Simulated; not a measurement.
# Al2O+ (doublet): from Hartree-Fock to the top rungs, cc-pVDZ

Aim: climb from Hartree-Fock through coupled cluster for Al2O+ (doublet) at one geometry and basis, and see what each rung misses.

Computed with an electronic-structure code, Gaussian basis. Level: cc-pVDZ, core rule «outside noble gas», up to 11 orbitals frozen.

Plan: UHF; CCSD(T) on ROHF; CCSD(T) on UHF; BCCD(T) on ROHF; CISD; CCSDT(Q) on ROHF; CCSDT(Q) on UHF.

40 further runs of the same task are left out: 12 for a known fault of the program, 14 that didn't finish, 14 set aside as unsound or not needed.

**1. The system**

The geometry is a PBE0/def2-TZVP stationary point (not a proven minimum) of the parent state, kept for this charge and spin.

3 atoms, charge 1, spin multiplicity 2.

Atoms are counted from 1 here; the program's logs count them from 0.

Bond lengths: Al1–O2 1.699 Å, O2–Al3 1.699 Å. Angles: Al1–O2–Al3 180.0°.

In the tables R marks a restricted open-shell determinant and U an unrestricted one; energies count from the table's Hartree-Fock row.

**2. UHF**

in.yaml reads:

```yaml
crystal:
  periodic: [false, false, false]
  atoms:
    - {symbol: Al, position_ang: [0.000000, 0.000000, 1.699100]}
    - {symbol: O, position_ang: [0.000000, 0.000000, 0.000000]}
    - {symbol: Al, position_ang: [0.000000, 0.000000, -1.699100]}
basis:
  gaussian: {orbitals: cc-pVDZ}
total_charge: 1
magnetization: {spin_polarized: true, initial_magnetization: 1}
hamiltonian: {xc: hf}
output: {orbitals: {seedname: orbitals}}
```

Launch:

```sh
> dft run in.yaml --threads 1 --pin off --events-out ev --progress --plain --max-ram 2393MiB
```

Output:

```text
Functional definition: HF
  name "HF"
  cite "Fock, Z. Phys. 61, 126 (1930) doi:10.1007/BF01340294"
  parent pbe
  exchange = exact_x
  correlation = 0
491 factors; integrals over basis functions are off by at most 5.1e-4 eV
mean field evaluation 1: about -15185.1376 eV, gradient 5.6e1 eV
mean field evaluation 2: about -15185.1409 eV, gradient 5.6e1 eV
mean field evaluation 4: about -15197.8835 eV, gradient 4.4e0 eV
mean field evaluation 8: about -15198.0919 eV, gradient 1.3e-1 eV
mean field evaluation 16: about -15198.1049 eV, gradient 3.4e-1 eV
mean field evaluation 32: about -15198.0873 eV, gradient 7.1e-3 eV
mean field evaluation 64: about -15198.1055 eV, gradient 1.4e-1 eV
mean field evaluation 96: about -15198.0964 eV, gradient 3.2e-1 eV
mean field evaluation 128: about -15185.1376 eV, gradient 5.6e1 eV
mean field -15198.10969021 eV, -558.5202294665 hartree, gradient 2.0e-5 eV, S^2 0.775717; 4 other end points of the search recorded, 0 dependent functions left out
reference -15198.10969021 eV, -558.5202294665 hartree; 17, 16 occupied and 33, 34 virtual orbitals, 491 factors
Total energy: -15198.10969021 eV, -558.5202294665 hartree
```

Run time: 1.7 s. Hardware: 1 thread of Arm Neoverse V1, shared host.

From the report: ⟨S²⟩ of the determinant 0.776 (pure doublet: 0.75).

**3. CCSD(T) on ROHF**

in.yaml: that of step 2 with these lines changed.

```diff
@@ -9,4 +9,4 @@
 total_charge: 1
-magnetization: {spin_polarized: true, initial_magnetization: 1}
-hamiltonian: {xc: hf}
-output: {orbitals: {seedname: orbitals}}
+magnetization: {spin_polarized: false, initial_magnetization: 1}
+correlation: {method: ccsd_t, electrons: outside_noble_gas}
+output: {forces: true}
```

Launched as before.

Output:

```text
Functional definition: HF
  name "HF"
  cite "Fock, Z. Phys. 61, 126 (1930) doi:10.1007/BF01340294"
  parent pbe
  exchange = exact_x
  correlation = 0
491 factors; integrals over basis functions are off by at most 5.1e-4 eV
mean field evaluation 1: about -15185.1232 eV, gradient 7.7e1 eV
mean field evaluation 2: about -15185.1265 eV, gradient 7.7e1 eV
mean field evaluation 4: about -15197.6525 eV, gradient 8.9e0 eV
mean field evaluation 8: about -15197.9037 eV, gradient 2.1e-3 eV
mean field evaluation 16: about -15197.9037 eV, gradient 3.8e-5 eV
mean field evaluation 32: about -15198.0459 eV, gradient 2.7e-6 eV
mean field evaluation 64: about -15195.5626 eV, gradient 1.9e-6 eV
mean field evaluation 96: about -15195.5210 eV, gradient 2.6e0 eV
mean field evaluation 128: about -15195.5629 eV, gradient 4.6e-1 eV
mean field evaluation 160: about -15184.4462 eV, gradient 4.8e-1 eV
mean field evaluation 192: about -15184.3351 eV, gradient 4.6e-1 eV
mean field evaluation 224: about -15197.9037 eV, gradient 2.9e-2 eV
mean field evaluation 256: about -15196.8885 eV, gradient 2.0e-2 eV
mean field evaluation 288: about -15191.8749 eV, gradient 1.4e-2 eV
mean field evaluation 320: about -15195.5626 eV, gradient 1.6e-3 eV
mean field evaluation 352: about -15187.3040 eV, gradient 3.6e1 eV
mean field evaluation 384: about -15188.2479 eV, gradient 1.8e-4 eV
mean field -15198.04593534 eV, -558.5178865183 hartree, gradient 2.7e-6 eV, S^2 0.750000; 9 other end points of the search recorded, 0 dependent functions left out
mean field evaluation 416: about -15182.0395 eV, gradient 6.2e1 eV
mean field evaluation 448: about -15198.1063 eV, gradient 2.0e-1 eV
mean field evaluation 480: about -15195.5923 eV, gradient 2.2e0 eV
determinant -15198.04593534 eV, -558.5178865183 hartree, with singles and doubles -15205.46608251 eV, -558.7905718971 hartree
determinant -15197.90371847 eV, -558.5126601447 hartree, with singles and doubles -15205.52310148 eV, -558.7926673055 hartree
determinant -15196.88847257 eV, -558.4753505461 hartree, with singles and doubles -15204.42505484 eV, -558.7523148358 hartree
determinant -15195.56263899 eV, -558.4266270604 hartree, with singles and doubles -15202.40144620 eV, -558.6779485899 hartree
determinant -15198.04593534 eV, -558.5178865183 hartree, with singles and doubles -15205.49551138 eV, -558.7916533883 hartree
determinant -15197.90371847 eV, -558.5126601447 hartree, with singles and doubles -15205.52173323 eV, -558.7926170235 hartree
mean field evaluation 512: about -15197.9037 eV, gradient 2.9e-6 eV
11 core orbitals not correlated: weight in the atoms' cores, before any rotation towards them, 1.000 or more for the frozen orbitals, at most 0.000 for the correlated occupied ones
reference -15197.90371847 eV, -558.5126601447 hartree; 6, 5 occupied and 33, 34 virtual orbitals, 491 factors
second order -7.19021819 eV of doubles, -0.08453596 eV of singles
cycle   1  -7.07550435 eV  change   -6.4e-1 eV  update   9.2e-2
cycle   2  -7.54051099 eV  change   -4.7e-1 eV  update   4.5e-2
cycle   3  -7.61618359 eV  change   -7.6e-2 eV  update   1.7e-2
cycle   4  -7.61251642 eV  change    3.7e-3 eV  update   6.3e-3
cycle   5  -7.61938310 eV  change   -6.9e-3 eV  update   2.1e-3
cycle   6  -7.61763202 eV  change    1.8e-3 eV  update   7.7e-4
cycle   7  -7.61789989 eV  change   -2.7e-4 eV  update   2.9e-4
cycle   8  -7.61804887 eV  change   -1.5e-4 eV  update   9.9e-5
cycle   9  -7.61799153 eV  change    5.7e-5 eV  update   3.5e-5
cycle  10  -7.61801897 eV  change   -2.7e-5 eV  update   1.2e-5
cycle  11  -7.61801472 eV  change    4.3e-6 eV  update   4.7e-6
cycle  12  -7.61801378 eV  change    9.4e-7 eV  update   2.0e-6
cycle  13  -7.61801341 eV  change    3.7e-7 eV  update   6.2e-7
cycle  14  -7.61801349 eV  change   -8.5e-8 eV  update   2.3e-7
perturbative correction -0.29318290 eV, -0.0107742730 hartree
WARN: these amplitudes may be one of several solutions (largest doubles amplitude 0.08, level shift 4.48 eV)
the calculation of the forces begins
Total energy: -15205.81491487 eV, -558.8033912499 hartree
Atom 0 at     0.000000     0.000000     1.699100 Å, force    -0.000000    -0.000000     1.387917 eV/Å
Atom 1 at     0.000000     0.000000     0.000000 Å, force    -0.000000     0.000000     0.000000 eV/Å
Atom 2 at     0.000000     0.000000    -1.699100 Å, force     0.000000    -0.000000    -1.387917 eV/Å
Dipole moment:     0.000000     0.000000     0.000000 e Å
```

Wall time 12 s (1 thread of Arm Neoverse V1, shared host).

From the report: correlation -7.9112 eV; T1 0.030; largest double amplitude 0.08. The report flags that the cluster equations may have other roots.

**4. CCSD(T) on UHF**

in.yaml: that of step 3 with these lines changed.

```diff
@@ -9,3 +9,3 @@
 total_charge: 1
-magnetization: {spin_polarized: false, initial_magnetization: 1}
+magnetization: {spin_polarized: true, initial_magnetization: 1}
 correlation: {method: ccsd_t, electrons: outside_noble_gas}
```

Launched as before.

Output:

```text
Functional definition: HF
  name "HF"
  cite "Fock, Z. Phys. 61, 126 (1930) doi:10.1007/BF01340294"
  parent pbe
  exchange = exact_x
  correlation = 0
491 factors; integrals over basis functions are off by at most 5.1e-4 eV
mean field evaluation 1: about -15185.1376 eV, gradient 5.6e1 eV
mean field evaluation 2: about -15185.1409 eV, gradient 5.6e1 eV
mean field evaluation 4: about -15197.8835 eV, gradient 4.4e0 eV
mean field evaluation 8: about -15198.0919 eV, gradient 1.3e-1 eV
mean field evaluation 16: about -15198.0925 eV, gradient 3.4e-4 eV
mean field evaluation 32: about -15198.1097 eV, gradient 1.5e-6 eV
mean field evaluation 64: about -15195.6581 eV, gradient 7.1e-4 eV
mean field evaluation 96: about -15195.5516 eV, gradient 2.8e0 eV
mean field evaluation 128: about -15190.4581 eV, gradient 2.1e0 eV
mean field evaluation 160: about -15198.1097 eV, gradient 1.9e-4 eV
mean field evaluation 192: about -15193.3088 eV, gradient 2.7e-1 eV
mean field evaluation 224: about -15195.6581 eV, gradient 7.4e-4 eV
mean field evaluation 256: about -15191.4748 eV, gradient 4.0e-3 eV
mean field evaluation 288: about -15191.1832 eV, gradient 2.4e-1 eV
mean field evaluation 320: about -15190.8391 eV, gradient 2.5e-1 eV
mean field evaluation 352: about -15190.7208 eV, gradient 2.4e-1 eV
mean field evaluation 384: about -15192.2081 eV, gradient 1.7e1 eV
mean field evaluation 416: about -15191.0163 eV, gradient 7.9e-1 eV
mean field evaluation 448: about -15190.6980 eV, gradient 3.1e-4 eV
mean field evaluation 480: about -15190.4738 eV, gradient 9.8e-3 eV
mean field evaluation 512: about -15195.6582 eV, gradient 1.1e-1 eV
mean field evaluation 544: about -15198.0925 eV, gradient 6.5e-4 eV
mean field evaluation 576: about -15193.5378 eV, gradient 1.6e-1 eV
mean field -15198.10969021 eV, -558.5202294665 hartree, gradient 1.4e-6 eV, S^2 0.775719; 13 other end points of the search recorded, 0 dependent functions left out
determinant -15198.10969021 eV, -558.5202294665 hartree, with singles and doubles -15205.49914117 eV, -558.7917867806 hartree
determinant -15198.09251996 eV, -558.5195984716 hartree, with singles and doubles -15205.53223319 eV, -558.7930028897 hartree
determinant -15196.96379912 eV, -558.4781187458 hartree, with singles and doubles -15204.42707939 eV, -558.7523892367 hartree
determinant -15195.70667178 eV, -558.4319201678 hartree, with singles and doubles -15202.08085519 eV, -558.6661670879 hartree
determinant -15195.65810788 eV, -558.4301354774 hartree, with singles and doubles -15202.40289173 eV, -558.6780017121 hartree
determinant -15198.10969021 eV, -558.5202294665 hartree, with singles and doubles -15205.51553133 eV, -558.7923891076 hartree
determinant -15198.09251996 eV, -558.5195984716 hartree, with singles and doubles -15205.53182433 eV, -558.7929878644 hartree
11 core orbitals not correlated: weight in the atoms' cores, before any rotation towards them, 1.000 or more for the frozen orbitals, at most 0.000 for the correlated occupied ones
reference -15198.09251996 eV, -558.5195984716 hartree; 6, 5 occupied and 33, 34 virtual orbitals, 491 factors
second order -7.05918193 eV of doubles, -0.00000000 eV of singles
cycle   1  -6.94686598 eV  change   -4.3e-1 eV  update   9.4e-2
cycle   2  -7.32034656 eV  change   -3.7e-1 eV  update   4.3e-2
cycle   3  -7.43517797 eV  change   -1.1e-1 eV  update   2.2e-2
cycle   4  -7.43230703 eV  change    2.9e-3 eV  update   7.9e-3
cycle   5  -7.43971321 eV  change   -7.4e-3 eV  update   2.8e-3
cycle   6  -7.43937054 eV  change    3.4e-4 eV  update   1.0e-3
cycle   7  -7.43907191 eV  change    3.0e-4 eV  update   3.3e-4
cycle   8  -7.43931675 eV  change   -2.4e-4 eV  update   1.2e-4
cycle   9  -7.43930791 eV  change    8.8e-6 eV  update   4.3e-5
cycle  10  -7.43930848 eV  change   -5.6e-7 eV  update   1.5e-5
cycle  11  -7.43930451 eV  change    4.0e-6 eV  update   5.6e-6
cycle  12  -7.43930317 eV  change    1.3e-6 eV  update   1.7e-6
cycle  13  -7.43930259 eV  change    5.8e-7 eV  update   5.7e-7
cycle  14  -7.43930202 eV  change    5.8e-7 eV  update   2.1e-7
perturbative correction -0.28117667 eV, -0.0103330521 hartree
WARN: these amplitudes may be one of several solutions (largest doubles amplitude 0.08, level shift 2.88 eV)
the calculation of the forces begins
Total energy: -15205.81299865 eV, -558.8033208303 hartree
Atom 0 at     0.000000     0.000000     1.699100 Å, force     0.000000     0.000000     1.375742 eV/Å
Atom 1 at     0.000000     0.000000     0.000000 Å, force     0.000000    -0.000000    -0.000000 eV/Å
Atom 2 at     0.000000     0.000000    -1.699100 Å, force    -0.000000    -0.000000    -1.375742 eV/Å
Dipole moment:    -0.000000    -0.000000    -0.000000 e Å
```

Run time: 13 s. Hardware: 1 thread of Arm Neoverse V1, shared host.

From the report: ⟨S²⟩ of the determinant 0.803 (pure doublet: 0.75); correlation -7.7205 eV; T1 0.026; largest double amplitude 0.08. The report flags that the cluster equations may have other roots.

**5. BCCD(T) on ROHF**

in.yaml: that of step 4 with these lines changed.

```diff
@@ -9,4 +9,3 @@
 total_charge: 1
-magnetization: {spin_polarized: true, initial_magnetization: 1}
-correlation: {method: ccsd_t, electrons: outside_noble_gas}
-output: {forces: true}
+magnetization: {spin_polarized: false, initial_magnetization: 1}
+correlation: {method: bccd_t, electrons: outside_noble_gas}
```

The command is unchanged.

Output:

```text
Functional definition: HF
  name "HF"
  cite "Fock, Z. Phys. 61, 126 (1930) doi:10.1007/BF01340294"
  parent pbe
  exchange = exact_x
  correlation = 0
491 factors; integrals over basis functions are off by at most 5.1e-4 eV
mean field evaluation 1: about -15185.1232 eV, gradient 7.7e1 eV
mean field evaluation 2: about -15185.1265 eV, gradient 7.7e1 eV
mean field evaluation 4: about -15197.6525 eV, gradient 8.9e0 eV
mean field evaluation 8: about -15197.9037 eV, gradient 2.1e-3 eV
mean field evaluation 16: about -15197.9037 eV, gradient 3.8e-5 eV
mean field evaluation 32: about -15198.0459 eV, gradient 2.7e-6 eV
mean field evaluation 64: about -15195.5626 eV, gradient 1.9e-6 eV
mean field evaluation 96: about -15195.5210 eV, gradient 2.6e0 eV
mean field evaluation 128: about -15195.5629 eV, gradient 4.6e-1 eV
mean field evaluation 160: about -15184.4462 eV, gradient 4.8e-1 eV
mean field evaluation 192: about -15184.3351 eV, gradient 4.6e-1 eV
mean field evaluation 224: about -15197.9037 eV, gradient 2.9e-2 eV
mean field evaluation 256: about -15196.8885 eV, gradient 2.0e-2 eV
mean field evaluation 288: about -15191.8749 eV, gradient 1.4e-2 eV
mean field evaluation 320: about -15195.5626 eV, gradient 1.6e-3 eV
mean field evaluation 352: about -15187.3040 eV, gradient 3.6e1 eV
mean field evaluation 384: about -15188.2479 eV, gradient 1.8e-4 eV
mean field -15198.04593534 eV, -558.5178865183 hartree, gradient 2.7e-6 eV, S^2 0.750000; 9 other end points of the search recorded, 0 dependent functions left out
mean field evaluation 416: about -15182.0395 eV, gradient 6.2e1 eV
mean field evaluation 448: about -15198.1063 eV, gradient 2.0e-1 eV
mean field evaluation 480: about -15195.5923 eV, gradient 2.2e0 eV
determinant -15198.04593534 eV, -558.5178865183 hartree, with singles and doubles -15205.46608251 eV, -558.7905718971 hartree
determinant -15197.90371847 eV, -558.5126601447 hartree, with singles and doubles -15205.52310148 eV, -558.7926673055 hartree
determinant -15196.88847257 eV, -558.4753505461 hartree, with singles and doubles -15204.42505484 eV, -558.7523148358 hartree
determinant -15195.56263899 eV, -558.4266270604 hartree, with singles and doubles -15202.40144620 eV, -558.6779485899 hartree
determinant -15198.04593534 eV, -558.5178865183 hartree, with singles and doubles -15205.49551138 eV, -558.7916533883 hartree
determinant -15197.90371847 eV, -558.5126601447 hartree, with singles and doubles -15205.52173323 eV, -558.7926170235 hartree
mean field evaluation 512: about -15197.9037 eV, gradient 2.9e-6 eV
11 core orbitals not correlated: weight in the atoms' cores, before any rotation towards them, 1.000 or more for the frozen orbitals, at most 0.000 for the correlated occupied ones
reference -15197.90371847 eV, -558.5126601447 hartree; 6, 5 occupied and 33, 34 virtual orbitals, 491 factors
second order -7.19021819 eV of doubles, -0.08453596 eV of singles
cycle   1  -7.59057014 eV  change    2.7e-2 eV  update   1.4e-2
cycle   2  -7.59306157 eV  change   -2.5e-3 eV  update   4.0e-3
cycle   3  -7.59118246 eV  change    1.9e-3 eV  update   1.9e-3
cycle   4  -7.58965849 eV  change    1.5e-3 eV  update   7.1e-4
cycle   5  -7.58961488 eV  change    4.4e-5 eV  update   3.9e-4
cycle   6  -7.58966764 eV  change   -5.3e-5 eV  update   1.3e-4
cycle   7  -7.58965114 eV  change    1.7e-5 eV  update   5.1e-5
cycle   8  -7.58964683 eV  change    4.3e-6 eV  update   1.8e-5
cycle   9  -7.58964823 eV  change   -1.4e-6 eV  update   7.1e-6
cycle  10  -7.58964949 eV  change   -1.3e-6 eV  update   2.5e-6
cycle  11  -7.58964916 eV  change    3.4e-7 eV  update   9.7e-7
perturbative correction -0.32427401 eV, -0.0119168501 hartree
WARN: these amplitudes may be one of several solutions (largest doubles amplitude 0.08, level shift 4.48 eV)
Total energy: -15205.81764164 eV, -558.8034914569 hartree
```

Wall time 9.5 s (1 thread of Arm Neoverse V1, shared host).

From the report: correlation -7.9139 eV; largest double amplitude 0.08. The report flags that the cluster equations may have other roots.

**6. CISD**

in.yaml: that of step 5 with these lines changed.

```diff
@@ -10,2 +10,2 @@
 magnetization: {spin_polarized: false, initial_magnetization: 1}
-correlation: {method: bccd_t, electrons: outside_noble_gas}
+correlation: {active_space: {ras: {orbitals: [5, 1, 33], electrons: 11, max_holes: 2, max_particles: 2}, fixed_orbitals: true}}
```

Same command.

Output:

```text
Functional definition: HF
  name "HF"
  cite "Fock, Z. Phys. 61, 126 (1930) doi:10.1007/BF01340294"
  parent pbe
  exchange = exact_x
  correlation = 0
491 factors; integrals over basis functions are off by at most 5.1e-4 eV
mean field evaluation 1: about -15185.1232 eV, gradient 7.7e1 eV
mean field evaluation 2: about -15185.1265 eV, gradient 7.7e1 eV
mean field evaluation 4: about -15197.6525 eV, gradient 8.9e0 eV
mean field evaluation 8: about -15197.9037 eV, gradient 2.1e-3 eV
mean field evaluation 16: about -15197.9037 eV, gradient 3.8e-5 eV
mean field evaluation 32: about -15198.0459 eV, gradient 2.7e-6 eV
mean field evaluation 64: about -15196.1736 eV, gradient 3.0e0 eV
mean field evaluation 96: about -15197.9037 eV, gradient 3.6e-5 eV
mean field -15198.04593534 eV, -558.5178865183 hartree, gradient 2.7e-6 eV, S^2 0.750000; 9 other end points of the search recorded, 0 dependent functions left out
reference -15198.04593534 eV, -558.5178865183 hartree; 17, 16 occupied and 33, 34 virtual orbitals, 491 factors
state -15204.73897446 eV, -558.7638511691 hartree
Total energy: -15204.73897446 eV, -558.7638511691 hartree
```

It took 3.2 s on 1 thread of Arm Neoverse V1, shared host.

From the report: 19,238 determinants.

[end of part 1 of 2]
